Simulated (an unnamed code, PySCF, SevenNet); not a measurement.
**Bulk modulus of diamond-structure Ge: levels of theory against measurement**

Reference value: 77.3 GPa (measured, low-temperature value with the zero-point effect removed, our sources range from 77.3 to 79.4; as tabulated in Tanner et al. (2021), arXiv:2110.11888).

```csv
level (code),value (GPa),cell (Å³/atom)
SevenNet-0,43.3,23.76
LDA (unnamed code),?,22.20
PBE (unnamed code),59.0,23.90
r²SCAN-D4 (unnamed code),72.9,22.62
MP2 (PySCF),74.2 ± 2,22.65
```

Problem. Fill in the missing entries.

Solution. 
- LDA (unnamed code), value (GPa): 71.3

Errors against the reference: SevenNet-0 -44 %, LDA -7.8 %, PBE -24 %, r²SCAN-D4 -5.7 %, MP2 -4.0 %.

Closest of the ranked levels: MP2 (-4.0 %) and r²SCAN-D4 (-5.7 %), whose order is not settled, since they differ by less than MP2's bar of 2 GPa. Farthest off among them: SevenNet-0 (-44 %). Within 15 %: LDA, r²SCAN-D4, MP2. All 5 levels lie below the reference.

A ± on a computed value is a rough bar: the spread of its extrapolation, a floor set from checks against published values, or a statistical error. Each level is taken at its own relaxed cell. Cutoffs differ between the levels. The unnamed code's density-functional and Hartree–Fock values are scalar-relativistic unless marked +SOC, with PAW data made under PBE.

Machine-learned potentials (SevenNet-0) are trained on DFT data: a solid inside that data is no test of them.

Differences are worked out from the printed values.
